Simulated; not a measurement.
Question: Te (trigonal Se type, P3_121) is relaxed with PBEsol (plane waves, PAW). What lattice parameters of the conventional cell result?

Answer: a = 4.317 Å, c = 5.957 Å.

Question: Give the free coordinates with the occupied sites.

Answer: In one choice of origin and axes:

```tsv
atom	site	symmetry	x	y	z
Te	3a	.2.	0.7162	0.7162	0.0000
```

Question: Is it a metal or does it have a gap at this level?

Answer: No gap at this level.

Measured, for comparison: gap (eV) 0.33 [compiled measured gap; temperature not stated; as given in Manish Kothakonda, Aaron D. Kaplan, Eric B. Isaacs et al., ACS Materials Au (2022), arXiv:2208.02841] against 0.00 (no spin–orbit coupling). The calculation is for a static lattice.

Symmetry was held in the PBEsol relaxation. A crystal of weakly bound chains computed without a dispersion correction: the cell and the soft elastic constants depend strongly on that. Scalar-relativistic: spin–orbit coupling is off unless named, which matters more the heavier the elements.

Potentials: the later of the program's two PAW sets.
